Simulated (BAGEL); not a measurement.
# B3LYP/def2-TZVPP (density fitting with qzvpp-jkfit) run of O3 (SMILES O=[O+][O-])

What is the energy change on altering one bond length of O3 at B3LYP/def2-TZVPP (density fitting with qzvpp-jkfit)? 

Program for the calculation: BAGEL 1.2.2.

8 further runs of the same task are left out: 3 that didn't finish, 5 set aside as unsound or not needed. Runs told in other sessions of the task aren't counted.

**Measured values to compare with.**

NIST CCCBDB quotes, for the gas: dipole moment 0.53 D.

How close the calculation comes is told below.

### 1 The structure to begin with

O3: 3 atoms, total charge 0, spin state singlet. SMILES: `O=[O+][O-]`. Geometry: relaxed at PBE0-D4/def2-TZVP.

Bond lengths: O1–O2 1.238 Å, O2–O3 1.238 Å. Angles: O1–O2–O3 118.4°.

### 2 The energy at B3LYP/def2-TZVPP (density fitting with qzvpp-jkfit)

The input, dft.json:

```json
{ "bagel" : [

{
  "title" : "molecule",
  "basis" : "tzvpp",
  "df_basis" : "qzvpp-jkfit",
  "angstrom" : true,
  "geometry" : [
    { "atom" : "O", "xyz" : [    0.848700,   -0.535900,    0.409500 ] },
    { "atom" : "O", "xyz" : [   -0.228900,   -0.317600,   -0.159400 ] },
    { "atom" : "O", "xyz" : [   -0.619800,    0.853500,   -0.250100 ] }
  ]
},
{
  "title" : "ks",
  "xc_func" : "b3lyp"
},
{
  "title" : "print",
  "file" : "orbitals.molden",
  "orbitals" : true
}

]}
```

The run is started by

```console
$ BAGEL_NUM_THREADS=1 BAGEL dft.json > dft.out
```

The log of the run:

```text
* using 1 threads per process

  ===============================================================
  ===============================================================

  *** Geometry ***

  { "atom" : "O", "xyz" : [      1.603811,     -1.012704,      0.773843 ] },
  { "atom" : "O", "xyz" : [     -0.432558,     -0.600177,     -0.301222 ] },
  { "atom" : "O", "xyz" : [     -1.171252,      1.612881,     -0.472621 ] },

  Number of auxiliary basis functions:      231

  Since a DF basis is specified, we compute 2- and 3-index integrals:
    o Being stored without compression. Storage requirement is 0.016 GB

  Number of basis functions:       93
  Number of electrons      :       24

    * METHOD: MOLECULE                             0.13

  *** Kohn-Sham DFT ***

    * Removing 3869 points whose weight is below 1.00e-10
    * Grid points: 40849

  === Nuclear Repulsion ===
    70.6416483284

       - DIIS with orbital gradients will be used.

  === KS iteration (b3lyp / tzvpp) ===
      0       -200.17046058          0.21124650           0.23
      1       -201.89490648          0.17780765           0.14
      2       -207.72203195          0.22563573           0.13
      3       -224.20753096          0.05620851           0.13
      4       -223.46665292          0.08018950           0.17
      5       -224.93149480          0.04501677           0.13
      6       -225.16585238          0.03358443           0.13
      7       -225.48696908          0.00849322           0.13
      8       -225.51137714          0.00126301           0.13
      9       -225.51169624          0.00034825           0.13
     10       -225.51172842          0.00004656           0.13
     11       -225.51172920          0.00001082           0.13
     12       -225.51172923          0.00000686           0.14
     13       -225.51172924          0.00000137           0.13
     14       -225.51172924          0.00000026           0.16
     15       -225.51172924          0.00000012           0.13
     16       -225.51172924          0.00000003           0.13
     17       -225.51172924          0.00000002           0.13
     18       -225.51172924          0.00000000           0.13
    * SCF iteration converged.

    * Permanent dipole moment:
           (    0.146203,     0.202837,     0.101809) a.u.

    * METHOD: KS                                   2.94

    * METHOD: PRINT                                0.02

  ===============================================================
```

Wall time 3.6 s (1 thread of Intel Xeon Platinum 8259CL at 2.50GHz (Skylake/Cascade Lake), shared host); peak memory 0.21 GiB.

### 3 The distorted shape

The input, input.json:

```json
{ "bagel": [

{
  "title": "molecule",
  "basis": "tzvpp",
  "df_basis": "qzvpp-jkfit",
  "angstrom": "true",
  "geometry": [
    { "atom": "O", "xyz": [    1.317788,   -1.941243,    0.518342 ] },
    { "atom": "O", "xyz": [    0.240188,   -1.722943,   -0.050558 ] },
    { "atom": "O", "xyz": [   -0.619800,    0.853500,   -0.250100 ] }
  ]
},
{ "title": "ks", "xc_func": "b3lyp" },
{ "title": "print", "file": "orbitals.molden", "orbitals": "true" }

]}
```

The run is started by

```console
$ BAGEL_NUM_THREADS=1 BAGEL input.json > input.out
```

The log of the run:

```text
* using 1 threads per process

  ===============================================================
  ===============================================================

  *** Geometry ***

  { "atom" : "O", "xyz" : [      2.490258,     -3.668418,      0.979524 ] },
  { "atom" : "O", "xyz" : [      0.453890,     -3.255890,     -0.095541 ] },
  { "atom" : "O", "xyz" : [     -1.171252,      1.612881,     -0.472621 ] },

  Number of auxiliary basis functions:      231

  Since a DF basis is specified, we compute 2- and 3-index integrals:
    o Being stored without compression. Storage requirement is 0.016 GB

  Number of basis functions:       93
  Number of electrons      :       24

    * METHOD: MOLECULE                             0.11

  *** Kohn-Sham DFT ***

    * Removing 2680 points whose weight is below 1.00e-10
    * Grid points: 42038

  === Nuclear Repulsion ===
    49.5067810838

       - DIIS with orbital gradients will be used.

  === KS iteration (b3lyp / tzvpp) ===
      0       -191.74008171          0.18682726           0.22
      1       -157.90977252          0.13897351           0.15
      2       -185.01348820          0.19239221           0.17
      3       -200.28453537          0.11376045           0.22
      4       -221.74324449          0.07105402           0.26
      5       -217.15365486          0.08567287           0.16
      6       -222.85494118          0.04275050           0.15
      7       -223.39991856          0.04339532           0.15
      8       -223.21506357          0.05627683           0.16
      9       -223.64805095          0.04091596           0.15
     10       -223.73640688          0.04058636           0.15
     11       -223.68576496          0.04248533           0.20
     12       -214.03993905          0.09125270           0.16
     13       -223.05693064          0.03623856           0.13
     14       -223.63256459          0.04001071           0.14
     15       -223.64950423          0.03854196           0.13
     16       -223.74012505          0.03722232           0.14
     17       -223.55073246          0.04063602           0.13
     18       -223.56401515          0.04061427           0.13
     19       -213.70239505          0.09398850           0.13
     20       -222.94862915          0.03869075           0.13
     21       -223.47329024          0.04871325           0.13
     22       -223.79316174          0.03600527           0.13
     23       -223.71953774          0.03917330           0.15
     24       -223.70602457          0.03801580           0.14
     25       -223.65066332          0.03917267           0.13
     26       -213.46698875          0.09710287           0.13
[... 46 lines of this table left out ...]
     73       -225.33182611          0.00000212           0.14
     74       -225.33182611          0.00000021           0.14
     75       -225.33182611          0.00000056           0.15
     76       -225.33182611          0.00000007           0.13
     77       -225.33182611          0.00000002           0.14
     78       -225.33182611          0.00000002           0.13
     79       -225.33182611          0.00000002           0.14
     80       -225.33182611          0.00000002           0.13
     81       -225.33182611          0.00000003           0.14
     82       -225.33182611          0.00000004           0.14
     83       -225.33182611          0.00000002           0.15
     84       -225.33182611          0.00000002           0.13
     85       -225.33182611          0.00000001           0.13
    * SCF iteration converged.

    * Permanent dipole moment:
           (   -0.336429,     0.688717,    -0.111873) a.u.

    * METHOD: KS                                  12.47

    * METHOD: PRINT                                0.02

  ===============================================================
```

It took 13 s on 1 thread of Intel Xeon Platinum 8259CL at 2.50GHz (Skylake/Cascade Lake), shared host; peak memory 0.22 GiB.

### 4 Results

At B3LYP/def2-TZVPP (density fitting with qzvpp-jkfit):

| quantity | value |
| --- | --- |
| first shape: total energy | -225.51173 Eh |
| first shape: dipole moment | 0.69 D |
| first shape: HOMO energy | -9.41 eV |
| first shape: LUMO energy | -5.14 eV |
| first shape: HOMO–LUMO gap | 4.27 eV |
| distorted shape: total energy | -225.33183 Eh |
| distorted shape: dipole moment | 1.97 D |
| distorted shape: HOMO energy | -8.29 eV |
| distorted shape: LUMO energy | -7.09 eV |
| distorted shape: HOMO–LUMO gap | 1.20 eV |
| energy change with the O2–O3 bond stretched from 1.238 to 2.724 Å | 4.895 eV |

What this shows: One bond (distorted shape) is far stretched, which a spin-restricted single reference describes badly; a broken-symmetry solution may lie lower. With the O2–O3 bond stretched from 1.238 to 2.724 Å the energy rises by 4.90 eV (113 kcal/mol). The first shape isn't relaxed at this level, so the change isn't measured from a minimum. A restricted reference can't describe the breaking bond well at this length. Experiment gives 0.53 D for the dipole moment (NIST CCCBDB), so the computed value is 0.16 D (29 %) too high.
